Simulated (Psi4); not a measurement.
**NH3 (ammonia) at PBE/def2-TZVPPD**

What is the vertical singlet–triplet gap of NH3 (ammonia) at PBE/def2-TZVPPD? The job is set up through a Python script.

The results are computed with Psi4 1.11.

**Measured values to compare with.**

NIST CCCBDB quotes, for the gas: dipole moment 1.47 D.

The runs below are set against these values where they give the same quantity.

### Step 1. The system as given

The species is NH3 (4 atoms), meant as a singlet with charge 0. SMILES: `N`. The coordinates come from a PBE0-D4/def2-TZVP relaxation.

Bond lengths: N1–H2 1.013 Å, N1–H3 1.013 Å, N1–H4 1.013 Å. Angles: H2–N1–H3 107.1°, H2–N1–H4 107.1°, H3–N1–H4 107.1°.

### Step 2. The energy at PBE/def2-TZVPPD

The input, job.py:

```python
import psi4

psi4.set_memory(2200000000)
psi4.set_num_threads(1)
psi4.core.set_output_file('psi4.out', False)

mol = psi4.geometry("""
0 1
N
H 1 1.012576
H 1 1.012571 2 107.06361
H 1 1.01257 3 107.06239 2 114.53498
symmetry c1
no_reorient
no_com
""")

options = {'basis': 'def2-TZVPPD', 'puream': True, 'e_convergence': 1e-09, 'd_convergence': 1e-08, 'scf_type': 'pk', 'dft_radial_points': 99, 'dft_spherical_points': 590}
psi4.set_options(options)

E, wfn = psi4.energy("pbe", molecule=mol, return_wfn=True)
psi4.oeprop(wfn, "DIPOLE", "MULLIKEN_CHARGES", "LOWDIN_CHARGES")
print(f'total energy {E:.8f} hartree = {E * 27.211386:.5f} eV')
```

Started as:

```console
$ python job.py
```

psi4.out:

```text
[...]
  Running in c1 symmetry.
[...]
  Nuclear repulsion =   11.949536131192712
[...]
  Multiplicity = 1
[...]
  Nalpha       = 5
  Nbeta        = 5
[...]
    Number of basis functions: 88
[...]
   @RKS iter   1:   -56.17834936170042   -4.85082e-02   1.03830e-02 DIIS/ADIIS
[...]
   @RKS iter   9:   -56.51260248037123   -1.22213e-12   1.13395e-09 DIIS
[...]
    Orbital Energies [Eh]
    ---------------------
    Doubly Occupied:
       1A    -13.962334     2A     -0.777412     3A     -0.415203
       4A     -0.415199     5A     -0.225017
[...]
  @RKS Final Energy:   -56.51260248037123
   => Energetics <=
    Nuclear Repulsion Energy =             11.9495361311927120
    One-Electron Energy =                 -99.6552102075979747
    Two-Electron Energy =                  39.1416951199646803
    DFT Exchange-Correlation Energy =      -7.9486235239306477
    Empirical Dispersion Energy =           0.0000000000000000
    VV10 Nonlocal Energy =                  0.0000000000000000
    Total Energy =                        -56.5126024803712284
[...]
 Multipole Moments:
 ------------------------------------------------------------------------------------
     Multipole            Electronic (a.u.)      Nuclear  (a.u.)        Total (a.u.)
 ------------------------------------------------------------------------------------
 L = 1.  Multiply by 2.5417464519 to convert [e a0] to [Debye]
 Dipole X            :          0.2312691           -0.6790929           -0.4478238
 Dipole Y            :         -0.1486482            0.4365026            0.2878544
 Dipole Z            :         -0.1098748            0.3226318            0.2127570
 Magnitude           :                                                    0.5732991
[...]
  Mulliken Charges: (a.u.)
   Center  Symbol    Alpha    Beta     Spin     Total
       1     N     3.64297  3.64297  0.00000 -0.28595
       2     H     0.45234  0.45234  0.00000  0.09532
       3     H     0.45234  0.45234  0.00000  0.09532
       4     H     0.45234  0.45234  0.00000  0.09532
   Total alpha =  5.00000, Total beta =  5.00000, Total charge = -0.00000
  Lowdin Charges: (a.u.)
   Center  Symbol    Alpha    Beta     Spin     Total
       1     N     3.26015  3.26015  0.00000  0.47970
       2     H     0.57995  0.57995  0.00000 -0.15990
[...]
```

The script printed:

```text
total energy -56.51260248 hartree = -1537.78624 eV
```

Run time: 16 s. Hardware: 1 thread of Intel Xeon at 2.50GHz (Skylake/Cascade Lake), shared host; peak memory 0.9 GiB.

### Step 3. The triplet: energy and forces at UPBE/def2-TZVPPD

The input, h3n.py:

```python
import psi4

psi4.set_memory('2200 MB')
psi4.set_num_threads(1)
psi4.core.set_output_file('psi4.out', False)

mol = psi4.geometry("""
0 3
N     -0.069910     0.249470     0.110930
H      0.490470    -0.301820     0.749180
H     -0.887480    -0.301940    -0.118910
H      0.466920     0.354280    -0.741200
symmetry c1
no_reorient
no_com
""")

psi4.set_options({
    'basis': 'def2-TZVPPD',
    'reference': 'uks',
    'puream': True,
    'e_convergence': 1e-09,
    'd_convergence': 1e-08,
    'scf_type': 'pk',
    'dft_radial_points': 99,
    'dft_spherical_points': 590,
    'maxiter': 100,
})

E, wfn = psi4.gradient('pbe', molecule=mol, return_wfn=True)
print('gradient / Eh bohr^-1')
print(E.np.round(6))
print(f'energy = {wfn.energy():.10f} Eh')
```

Started as:

```console
$ python h3n.py
```

psi4.out:

```text
[...]
  Running in c1 symmetry.
[...]
  Nuclear repulsion =   11.949539011427511
[...]
  Multiplicity = 3
[...]
  Nalpha       = 6
  Nbeta        = 4
[...]
    Number of basis functions: 88
[...]
   @UKS iter   1:   -56.17186378415003   -4.20225e-02   5.89103e-03 DIIS/ADIIS
[...]
   @UKS iter   9:   -56.28227735497721   -3.48308e-11   5.79484e-09 DIIS
[...]
   @S^2 Observed:                2.001722350E+00
[...]
    Orbital Energies [Eh]
    ---------------------
    Alpha Occupied:
       1A    -14.159605     2A     -0.943285     3A     -0.557780
       4A     -0.557776     5A     -0.454311     6A     -0.082568
    Alpha Virtual:
       7A     -0.007685     8A     -0.007684     9A      0.040144
      10A      0.060601    11A      0.060602    12A      0.093302
      13A      0.108155    14A      0.108156    15A      0.171600
      16A      0.203151    17A      0.203152    18A      0.237207
      19A      0.288424    20A      0.288425    21A      0.316484
      22A      0.355382    23A      0.355383    24A      0.443824
      25A      0.457895    26A      0.514130    27A      0.514133
[...]
  @UKS Final Energy:   -56.28227735497721
   => Energetics <=
    Nuclear Repulsion Energy =             11.9495390114275111
    One-Electron Energy =                 -98.0230228495010039
    Two-Electron Energy =                  37.6068334035330238
    DFT Exchange-Correlation Energy =      -7.8156269204367508
    Empirical Dispersion Energy =           0.0000000000000000
    VV10 Nonlocal Energy =                  0.0000000000000000
    Total Energy =                        -56.2822773549772108
[...]
 Multipole Moments:
 ------------------------------------------------------------------------------------
     Multipole            Electronic (a.u.)      Nuclear  (a.u.)        Total (a.u.)
 ------------------------------------------------------------------------------------
 L = 1.  Multiply by 2.5417464519 to convert [e a0] to [Debye]
 Dipole X            :          0.7275459           -0.7926645           -0.0651186
 Dipole Y            :         -2.5962133            2.8285610            0.2323476
 Dipole Z            :         -1.1544551            1.2577639            0.1033088
 Magnitude           :                                                    0.2624854
[...]
  -Total Gradient:
     Atom            X                  Y                   Z
    ------   -----------------  -----------------  -----------------
       1       -0.007729486898     0.027577877023     0.012260036518
       2       -0.022719892482     0.002647868625    -0.046658567594
       3        0.051896999330     0.002655803051     0.000348833118
       4       -0.021447599234    -0.032881403983     0.034049709194
[...]
```

The script printed:

```text
gradient / Eh bohr^-1
[[-0.007729  0.027578  0.01226 ]
 [-0.02272   0.002648 -0.046659]
 [ 0.051897  0.002656  0.000349]
 [-0.021448 -0.032881  0.03405 ]]
energy = -56.2822773550 Eh
```

Run time: 34 s. Hardware: 1 thread of Intel Xeon at 2.50GHz (Skylake/Cascade Lake), shared host; peak memory 0.9 GiB.

### Step 4. What came out

At PBE/def2-TZVPPD:

| quantity | value |
| --- | --- |
| singlet: total energy | -56.51260 Eh |
| singlet: dipole moment | 1.46 D |
| singlet: HOMO energy | -6.12 eV |
| singlet: LUMO energy | -0.33 eV |
| singlet: HOMO–LUMO gap | 5.80 eV |
| triplet: total energy | -56.28228 Eh |
| triplet: dipole moment | 0.67 D |
| triplet: HOMO energy (highest over α and β) | -2.25 eV |
| triplet: ⟨S²⟩ | 2.002 |
| triplet: largest force on an atom | 2.672 eV/Å |
| vertical energy of the triplet above the singlet | 6.267 eV |

What this shows: At this shape the triplet lies 6.27 eV (145 kcal/mol) above the singlet. Mulliken charges (singlet) run from -0.29 on N1 to +0.10 on H2; in a basis this large or diffuse they mean little. At PBE/def2-TZVPPD: The measured dipole moment is 1.47 D (NIST CCCBDB); the computed value is 0.01 D (0.9 %) too low.
